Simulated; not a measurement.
# AlH2+ (triplet): PBE, r2SCAN, PBE0 over a scan of the distance Al1–H2, cc-pVQZ, part 2 of 3

Gaussian basis; cc-pVQZ, all electrons in the functionals. Earlier steps stand in the parts before.

**16. r2SCAN, 1.887 Å**

in.yaml reads:

```yaml
crystal:
  periodic: [false, false, false]
  atoms:
    - {symbol: Al, position_ang: [0.000000, -0.002992, -0.106980]}
    - {symbol: H, position_ang: [0.000000, 0.982664, 1.502135]}
    - {symbol: H, position_ang: [0.000000, -0.902571, 1.361611]}
basis:
  gaussian: {orbitals: cc-pVQZ}
total_charge: 1
magnetization: {spin_polarized: true, initial_magnetization: 2}
hamiltonian: {xc: {name: r2SCAN}}
```

Run with:

```
dft run in.yaml --threads 2 --pin off --events-out ev --progress --plain --max-ram 24576MiB --backend cuda --devices 0, --max-vram 18GiB
```

Log, shortened:

```text
Functional definition: r2SCAN
  name "r2SCAN"
  cite "Furness, Kaplan, Ning, Perdew & Sun, J. Phys. Chem. Lett. 11, 8208 (2020) doi:10.1021/acs.jpclett.0c02405"
  cite "Furness, Kaplan, Ning, Perdew & Sun, J. Phys. Chem. Lett. 11, 9248 (2020) doi:10.1021/acs.jpclett.0c03077"
  parent r2scan
[...]
418 factors; their error is unknown
[...]
mean field -6617.15070855 eV, -243.1758032733 hartree, gradient 3.0e-5 eV, S^2 2.017162; 0 other end points of the search recorded, 0 dependent functions left out
reference -6617.15072360 eV, -243.1758038264 hartree; 8, 6 occupied and 111, 113 virtual orbitals, 418 factors
Total energy: -6617.15072360 eV, -243.1758038264 hartree
```

It took 5.5 s on 1 × H100 (card shared with other runs) with 2 threads of AMD EPYC 7R13, shared host; peak host memory 0.78 GiB.

From the report: ⟨S²⟩ of the determinant 2.017 (pure triplet: 2.00).

From 1.722 Å: +0.053 eV.

**17. r2SCAN, 2.118 Å**

in.yaml reads:

```yaml
crystal:
  periodic: [false, false, false]
  atoms:
    - {symbol: Al, position_ang: [0.000000, -0.007186, -0.113827]}
    - {symbol: H, position_ang: [0.000000, 1.099131, 1.692270]}
    - {symbol: H, position_ang: [0.000000, -0.906765, 1.354764]}
basis:
  gaussian: {orbitals: cc-pVQZ}
total_charge: 1
magnetization: {spin_polarized: true, initial_magnetization: 2}
hamiltonian: {xc: {name: r2SCAN}}
```

The command is unchanged.

Log, shortened:

```text
Functional definition: r2SCAN
  name "r2SCAN"
  cite "Furness, Kaplan, Ning, Perdew & Sun, J. Phys. Chem. Lett. 11, 8208 (2020) doi:10.1021/acs.jpclett.0c02405"
  cite "Furness, Kaplan, Ning, Perdew & Sun, J. Phys. Chem. Lett. 11, 9248 (2020) doi:10.1021/acs.jpclett.0c03077"
  parent r2scan
[...]
418 factors; their error is unknown
[...]
mean field -6617.01030442 eV, -243.1706435168 hartree, gradient 3.1e-5 eV, S^2 2.019150; 0 other end points of the search recorded, 0 dependent functions left out
reference -6617.01031987 eV, -243.1706440846 hartree; 8, 6 occupied and 111, 113 virtual orbitals, 418 factors
Total energy: -6617.01031987 eV, -243.1706440846 hartree
```

Wall time 4 s (1 × H100 (card shared with other runs) with 2 threads of AMD EPYC 7R13, shared host); peak host memory 0.78 GiB.

From the report: ⟨S²⟩ of the determinant 2.019 (pure triplet: 2.00).

From 1.722 Å: +0.193 eV.

**18. r2SCAN, 2.373 Å**

in.yaml reads:

```yaml
crystal:
  periodic: [false, false, false]
  atoms:
    - {symbol: Al, position_ang: [0.000000, -0.011816, -0.121385]}
    - {symbol: H, position_ang: [0.000000, 1.227698, 1.902160]}
    - {symbol: H, position_ang: [0.000000, -0.911395, 1.347206]}
basis:
  gaussian: {orbitals: cc-pVQZ}
total_charge: 1
magnetization: {spin_polarized: true, initial_magnetization: 2}
hamiltonian: {xc: {name: r2SCAN}}
```

Same command.

Log, shortened:

```text
Functional definition: r2SCAN
  name "r2SCAN"
  cite "Furness, Kaplan, Ning, Perdew & Sun, J. Phys. Chem. Lett. 11, 8208 (2020) doi:10.1021/acs.jpclett.0c02405"
  cite "Furness, Kaplan, Ning, Perdew & Sun, J. Phys. Chem. Lett. 11, 9248 (2020) doi:10.1021/acs.jpclett.0c03077"
  parent r2scan
[...]
418 factors; their error is unknown
[...]
mean field -6616.86404147 eV, -243.1652684525 hartree, gradient 2.2e-5 eV, S^2 2.019008; 0 other end points of the search recorded, 0 dependent functions left out
reference -6616.86405738 eV, -243.1652690372 hartree; 8, 6 occupied and 111, 113 virtual orbitals, 418 factors
Total energy: -6616.86405738 eV, -243.1652690372 hartree
```

It took 2 s on 1 × H100 (card shared with other runs) with 2 threads of AMD EPYC 7R13, shared host; peak host memory 0.78 GiB.

From the report: ⟨S²⟩ of the determinant 2.019 (pure triplet: 2.00).

From 1.722 Å: +0.340 eV.

**19. r2SCAN, 2.798 Å**

in.yaml reads:

```yaml
crystal:
  periodic: [false, false, false]
  atoms:
    - {symbol: Al, position_ang: [0.000000, -0.019532, -0.133983]}
    - {symbol: H, position_ang: [0.000000, 1.441976, 2.251976]}
    - {symbol: H, position_ang: [0.000000, -0.919111, 1.334608]}
basis:
  gaussian: {orbitals: cc-pVQZ}
total_charge: 1
magnetization: {spin_polarized: true, initial_magnetization: 2}
hamiltonian: {xc: {name: r2SCAN}}
```

The command is unchanged.

Log, shortened:

```text
Functional definition: r2SCAN
  name "r2SCAN"
  cite "Furness, Kaplan, Ning, Perdew & Sun, J. Phys. Chem. Lett. 11, 8208 (2020) doi:10.1021/acs.jpclett.0c02405"
  cite "Furness, Kaplan, Ning, Perdew & Sun, J. Phys. Chem. Lett. 11, 9248 (2020) doi:10.1021/acs.jpclett.0c03077"
  parent r2scan
[...]
418 factors; their error is unknown
[...]
mean field -6616.69848944 eV, -243.1591845275 hartree, gradient 9.0e-5 eV, S^2 2.018191; 0 other end points of the search recorded, 0 dependent functions left out
reference -6616.69850604 eV, -243.1591851377 hartree; 8, 6 occupied and 111, 113 virtual orbitals, 418 factors
Total energy: -6616.69850604 eV, -243.1591851377 hartree
```

It took 3.2 s on 1 × H100 (card shared with other runs) with 2 threads of AMD EPYC 7R13, shared host; peak host memory 0.78 GiB.

From the report: ⟨S²⟩ of the determinant 2.018 (pure triplet: 2.00).

From 1.722 Å: +0.505 eV.

**20. r2SCAN, 3.231 Å**

in.yaml reads:

```yaml
crystal:
  periodic: [false, false, false]
  atoms:
    - {symbol: Al, position_ang: [0.000000, -0.027394, -0.146817]}
    - {symbol: H, position_ang: [0.000000, 1.660288, 2.608376]}
    - {symbol: H, position_ang: [0.000000, -0.926973, 1.321774]}
basis:
  gaussian: {orbitals: cc-pVQZ}
total_charge: 1
magnetization: {spin_polarized: true, initial_magnetization: 2}
hamiltonian: {xc: {name: r2SCAN}}
```

The command is unchanged.

Log, shortened:

```text
Functional definition: r2SCAN
  name "r2SCAN"
  cite "Furness, Kaplan, Ning, Perdew & Sun, J. Phys. Chem. Lett. 11, 8208 (2020) doi:10.1021/acs.jpclett.0c02405"
  cite "Furness, Kaplan, Ning, Perdew & Sun, J. Phys. Chem. Lett. 11, 9248 (2020) doi:10.1021/acs.jpclett.0c03077"
  parent r2scan
[...]
418 factors; their error is unknown
[...]
mean field -6616.60525822 eV, -243.1557583434 hartree, gradient 2.1e-5 eV, S^2 2.018098; 0 other end points of the search recorded, 0 dependent functions left out
reference -6616.60527588 eV, -243.1557589926 hartree; 8, 6 occupied and 111, 113 virtual orbitals, 418 factors
Total energy: -6616.60527588 eV, -243.1557589926 hartree
```

Wall time 5.5 s (1 × H100 (card shared with other runs) with 2 threads of AMD EPYC 7R13, shared host); peak host memory 0.78 GiB.

From the report: ⟨S²⟩ of the determinant 2.018 (pure triplet: 2.00).

From 1.722 Å: +0.599 eV.

**21. r2SCAN, 3.875 Å**

in.yaml reads:

```yaml
crystal:
  periodic: [false, false, false]
  atoms:
    - {symbol: Al, position_ang: [0.000000, -0.039087, -0.165906]}
    - {symbol: H, position_ang: [0.000000, 1.984982, 3.138450]}
    - {symbol: H, position_ang: [0.000000, -0.938666, 1.302685]}
basis:
  gaussian: {orbitals: cc-pVQZ}
total_charge: 1
magnetization: {spin_polarized: true, initial_magnetization: 2}
hamiltonian: {xc: {name: r2SCAN}}
output: {forces: true}
```

Launched as before.

Log:

```text
Functional definition: r2SCAN
  name "r2SCAN"
  cite "Furness, Kaplan, Ning, Perdew & Sun, J. Phys. Chem. Lett. 11, 8208 (2020) doi:10.1021/acs.jpclett.0c02405"
  cite "Furness, Kaplan, Ning, Perdew & Sun, J. Phys. Chem. Lett. 11, 9248 (2020) doi:10.1021/acs.jpclett.0c03077"
  parent r2scan
  parameter k0 = 0.174
  parameter k1 = 0.065
  parameter a1 = 4.9479
  exchange = r2scan_x(k0 = k0, k1 = k1, a1 = a1)
  correlation = r2scan_c
418 factors; their error is unknown
mean field evaluation 1: about -6615.2516 eV, gradient 1.0e1 eV
mean field evaluation 2: about -6615.1804 eV, gradient 1.0e1 eV
mean field evaluation 4: about -6616.5553 eV, gradient 2.8e-1 eV
mean field evaluation 8: about -6616.5346 eV, gradient 1.1e-1 eV
mean field evaluation 16: about -6616.5346 eV, gradient 3.9e-5 eV
mean field -6616.53460447 eV, -243.1531618660 hartree, gradient 3.9e-5 eV, S^2 2.018254; 0 other end points of the search recorded, 0 dependent functions left out
the calculation of the forces begins
reference -6616.53462354 eV, -243.1531625670 hartree; 8, 6 occupied and 111, 113 virtual orbitals, 418 factors
Total energy: -6616.53462354 eV, -243.1531625670 hartree
Atom 0 at     0.000000    -0.039087    -0.165906 Å, force     0.000000    -0.398194     0.791593 eV/Å
Atom 1 at     0.000000     1.984982     3.138450 Å, force     0.000000    -0.030653    -0.062795 eV/Å
Atom 2 at     0.000000    -0.938666     1.302685 Å, force    -0.000000     0.428847    -0.728798 eV/Å
Dipole moment:    -0.000000    -0.029108    -0.247929 e Å
```

Wall time 6.5 s (1 × H100 (card shared with other runs) with 2 threads of AMD EPYC 7R13, shared host); peak host memory 0.77 GiB.

From the report: ⟨S²⟩ of the determinant 2.018 (pure triplet: 2.00).

From 1.722 Å: +0.669 eV.

**22. r2SCAN, 4.586 Å**

in.yaml reads:

```yaml
crystal:
  periodic: [false, false, false]
  atoms:
    - {symbol: Al, position_ang: [0.000000, -0.051996, -0.186981]}
    - {symbol: H, position_ang: [0.000000, 2.343457, 3.723672]}
    - {symbol: H, position_ang: [0.000000, -0.951575, 1.281610]}
basis:
  gaussian: {orbitals: cc-pVQZ}
total_charge: 1
magnetization: {spin_polarized: true, initial_magnetization: 2}
hamiltonian: {xc: {name: r2SCAN}}
output: {forces: true}
```

Same command.

Log:

```text
Functional definition: r2SCAN
  name "r2SCAN"
  cite "Furness, Kaplan, Ning, Perdew & Sun, J. Phys. Chem. Lett. 11, 8208 (2020) doi:10.1021/acs.jpclett.0c02405"
  cite "Furness, Kaplan, Ning, Perdew & Sun, J. Phys. Chem. Lett. 11, 9248 (2020) doi:10.1021/acs.jpclett.0c03077"
  parent r2scan
  parameter k0 = 0.174
  parameter k1 = 0.065
  parameter a1 = 4.9479
  exchange = r2scan_x(k0 = k0, k1 = k1, a1 = a1)
  correlation = r2scan_c
418 factors; their error is unknown
mean field evaluation 1: about -6615.2421 eV, gradient 1.0e1 eV
mean field evaluation 2: about -6615.1853 eV, gradient 1.0e1 eV
mean field evaluation 4: about -6616.5250 eV, gradient 2.7e-1 eV
mean field evaluation 8: about -6616.5040 eV, gradient 1.1e-1 eV
mean field evaluation 16: about -6616.5041 eV, gradient 4.8e-5 eV
mean field -6616.50406725 eV, -243.1520396438 hartree, gradient 4.8e-5 eV, S^2 2.018379; 0 other end points of the search recorded, 0 dependent functions left out
the calculation of the forces begins
reference -6616.50408709 eV, -243.1520403730 hartree; 8, 6 occupied and 111, 113 virtual orbitals, 418 factors
Total energy: -6616.50408709 eV, -243.1520403730 hartree
Atom 0 at     0.000000    -0.051996    -0.186981 Å, force    -0.000000    -0.427695     0.743187 eV/Å
Atom 1 at     0.000000     2.343457     3.723672 Å, force     0.000000    -0.011338    -0.020678 eV/Å
Atom 2 at     0.000000    -0.951575     1.281610 Å, force    -0.000000     0.439033    -0.722509 eV/Å
Dipole moment:     0.000000    -0.075299    -0.323565 e Å
```

Wall time 4 s (1 × H100 (card shared with other runs) with 2 threads of AMD EPYC 7R13, shared host); peak host memory 0.78 GiB.

From the report: ⟨S²⟩ of the determinant 2.018 (pure triplet: 2.00).

From 1.722 Å: +0.700 eV.

**23. r2SCAN, 5.942 Å**

in.yaml reads:

```yaml
crystal:
  periodic: [false, false, false]
  atoms:
    - {symbol: Al, position_ang: [0.000000, -0.076616, -0.227174]}
    - {symbol: H, position_ang: [0.000000, 3.027130, 4.839790]}
    - {symbol: H, position_ang: [0.000000, -0.976195, 1.241417]}
basis:
  gaussian: {orbitals: cc-pVQZ}
total_charge: 1
magnetization: {spin_polarized: true, initial_magnetization: 2}
hamiltonian: {xc: {name: r2SCAN}}
```

The command is unchanged.

Log, shortened:

```text
Functional definition: r2SCAN
  name "r2SCAN"
  cite "Furness, Kaplan, Ning, Perdew & Sun, J. Phys. Chem. Lett. 11, 8208 (2020) doi:10.1021/acs.jpclett.0c02405"
  cite "Furness, Kaplan, Ning, Perdew & Sun, J. Phys. Chem. Lett. 11, 9248 (2020) doi:10.1021/acs.jpclett.0c03077"
  parent r2scan
[...]
418 factors; their error is unknown
[...]
mean field -6616.49066512 eV, -243.1515471246 hartree, gradient 2.8e-5 eV, S^2 2.018450; 0 other end points of the search recorded, 0 dependent functions left out
reference -6616.49068615 eV, -243.1515478974 hartree; 8, 6 occupied and 111, 113 virtual orbitals, 418 factors
Total energy: -6616.49068615 eV, -243.1515478974 hartree
```

Wall time 2 s (1 × H100 (card shared with other runs) with 2 threads of AMD EPYC 7R13, shared host); peak host memory 0.78 GiB.

From the report: ⟨S²⟩ of the determinant 2.018 (pure triplet: 2.00).

From 1.722 Å: +0.713 eV.

**24. PBE0, 1.382 Å**

in.yaml reads:

```yaml
crystal:
  periodic: [false, false, false]
  atoms:
    - {symbol: Al, position_ang: [0.000000, 0.006177, -0.092011]}
    - {symbol: H, position_ang: [0.000000, 0.728051, 1.086471]}
    - {symbol: H, position_ang: [0.000000, -0.893402, 1.376580]}
basis:
  gaussian: {orbitals: cc-pVQZ}
total_charge: 1
magnetization: {spin_polarized: true, initial_magnetization: 2}
hamiltonian: {xc: {name: PBE0}}
output: {orbitals: {seedname: orbitals}}
```

Launched as before.

Log, shortened:

```text
Functional definition: PBE0
  name "PBE0"
  cite "Adamo & Barone, J. Chem. Phys. 110, 6158 (1999) doi:10.1063/1.478522"
  cite "Perdew, Burke & Ernzerhof, Phys. Rev. Lett. 77, 3865 (1996) doi:10.1103/PhysRevLett.77.3865"
  parent pbe
[...]
448 factors; their error is unknown
[...]
mean field -6614.09920082 eV, -243.0636624328 hartree, gradient 3.9e-5 eV, S^2 2.006493; 0 other end points of the search recorded, 0 dependent functions left out
reference -6614.09923212 eV, -243.0636635827 hartree; 8, 6 occupied and 111, 113 virtual orbitals, 448 factors
Total energy: -6614.09923212 eV, -243.0636635827 hartree
```

It took 3.9 s on 1 × H100 (card shared with other runs) with 2 threads of AMD EPYC 7R13, shared host; peak host memory 0.78 GiB.

From the report: ⟨S²⟩ of the determinant 2.006 (pure triplet: 2.00).

**25. PBE0, 1.570 Å**

in.yaml reads:

```yaml
crystal:
  periodic: [false, false, false]
  atoms:
    - {symbol: Al, position_ang: [0.000000, 0.002764, -0.097584]}
    - {symbol: H, position_ang: [0.000000, 0.822838, 1.241213]}
    - {symbol: H, position_ang: [0.000000, -0.896815, 1.371007]}
basis:
  gaussian: {orbitals: cc-pVQZ}
total_charge: 1
magnetization: {spin_polarized: true, initial_magnetization: 2}
hamiltonian: {xc: {name: PBE0}}
output: {forces: true, orbitals: {seedname: orbitals}}
```

Launched as before.

Log, shortened:

```text
Functional definition: PBE0
  name "PBE0"
  cite "Adamo & Barone, J. Chem. Phys. 110, 6158 (1999) doi:10.1063/1.478522"
  cite "Perdew, Burke & Ernzerhof, Phys. Rev. Lett. 77, 3865 (1996) doi:10.1103/PhysRevLett.77.3865"
  parent pbe
[...]
448 factors; their error is unknown
[...]
mean field -6614.62886398 eV, -243.0831271949 hartree, gradient 7.2e-5 eV, S^2 2.008404; 0 other end points of the search recorded, 0 dependent functions left out
[...]
reference -6614.62889556 eV, -243.0831283555 hartree; 8, 6 occupied and 111, 113 virtual orbitals, 448 factors
Total energy: -6614.62889556 eV, -243.0831283555 hartree
Atom 0 at     0.000000     0.002764    -0.097584 Å, force    -0.000000    -0.546503    -1.316176 eV/Å
Atom 1 at     0.000000     0.822838     1.241213 Å, force     0.000000     0.615029     1.108813 eV/Å
Atom 2 at     0.000000    -0.896815     1.371007 Å, force     0.000000    -0.068526     0.207363 eV/Å
Dipole moment:     0.000000    -0.025816    -0.036146 e Å
```

It took 3.9 s on 1 × H100 (card shared with other runs) with 2 threads of AMD EPYC 7R13, shared host; peak host memory 0.79 GiB.

From the report: ⟨S²⟩ of the determinant 2.008 (pure triplet: 2.00).

The fields below are evaluated on a grid from the run's orbitals.

Frontier orbitals at PBE0/cc-pVQZ (alpha spin), with the share of their density that lies nearest to each atom:

```
orbital  energy (eV)                           lies on
   HOMO       -14.08         Al1 82 %; H2 11 %; H3 7 %
   LUMO        -8.67  Al1 76 %; H2, H3 about 12 % each
```

ELF in a plane through or near 3 of the atoms.

Ten even steps from '0' (0.00) to '9' (1.00):
```
0000000000000000000000000000
0000000034555431000000000000
0000014799999986300000000000
0000048999999998520000000000
0000389999988888531000000000
0001599999422346532100000000
0001589952166312666653100000
0001478721567522799987300000
0000357520487524999999710000
0000124543111238999999830000
0000013578767667999999820000
0000013799999985799999610000
0000014899999984468987200000
0000004899999994123442000000
0000001699999973000000000000
0000000267999751000000000000
0000000000122000000000000000
0000000000000000000000000000
0000000000000000000000000000
0000000000000000000000000000
```
The map spans 7.2 Å across and 6.8 Å up, centred on the molecule. Atoms in the plane (x, y in Å): Al1 (-0.5, 0.8), H2 (-0.5, -0.8), H3 (1.0, 0.0).

log10 of the density (e/Å³) in the same plane.

Ten even steps from ' ' (-4.0) to '@' (1.6):
```
            ........::::::::::....                      
          ....::::::::----::::::::....                  
      ....::::------======--------::::....              
    ....::::----================----::::....            
    ..::::--====++++++++++++++====------::....          
  ....::----==++++++++****++++++====------::....        
  ..::::--====++++**##%%%%##**++++++====----::..        
  ..::::--====++++**%%@@@@%%##**++++++++==----::..      
  ..::::----==++++**##@@@@%%##********++++==--::....    
    ..::::--==++++++**####********##****++==--::....    
    ....::--====++++**************##****++==--::....    
    ....::----==++++**####****++++++++++====--::..      
      ..::::--==++++**####****++++++======--::....      
        ..::--====++++****++++++======----::::..        
          ..::----====++========----::::::....          
          ....::------==--------::::......              
              ....::::::::::::......                    
                ..............                          
                                                        
                                                        
```
The map spans 7.2 Å across and 6.8 Å up, centred on the molecule. Atoms in the plane (x, y in Å): Al1 (-0.5, 0.8), H2 (-0.5, -0.8), H3 (1.0, 0.0).

On the surface of density 0.002 e/bohr³ the electrostatic potential runs from 5.69 to 9.41 V.

The spin density lies nearest to Al1 46 %; H2, H3 about 27 % each.

**26. PBE0, 1.722 Å**

in.yaml reads:

```yaml
crystal:
  periodic: [false, false, false]
  atoms:
    - {symbol: Al, position_ang: [0.000000, 0.000000, -0.102095]}
    - {symbol: H, position_ang: [0.000000, 0.899579, 1.366496]}
    - {symbol: H, position_ang: [0.000000, -0.899579, 1.366496]}
basis:
  gaussian: {orbitals: cc-pVQZ}
total_charge: 1
magnetization: {spin_polarized: true, initial_magnetization: 2}
hamiltonian: {xc: {name: PBE0}}
output: {orbitals: {seedname: orbitals}}
```

The command is unchanged.

Log, shortened:

```text
Functional definition: PBE0
  name "PBE0"
  cite "Adamo & Barone, J. Chem. Phys. 110, 6158 (1999) doi:10.1063/1.478522"
  cite "Perdew, Burke & Ernzerhof, Phys. Rev. Lett. 77, 3865 (1996) doi:10.1103/PhysRevLett.77.3865"
  parent pbe
[...]
448 factors; their error is unknown
[...]
mean field -6614.71160892 eV, -243.0861680153 hartree, gradient 7.0e-5 eV, S^2 2.010695; 0 other end points of the search recorded, 0 dependent functions left out
reference -6614.71164070 eV, -243.0861691830 hartree; 8, 6 occupied and 111, 113 virtual orbitals, 448 factors
Total energy: -6614.71164070 eV, -243.0861691830 hartree
```

It took 3.4 s on 1 × H100 (card shared with other runs) with 2 threads of AMD EPYC 7R13, shared host; peak host memory 0.78 GiB.

From the report: ⟨S²⟩ of the determinant 2.011 (pure triplet: 2.00).

[end of part 2 of 3]
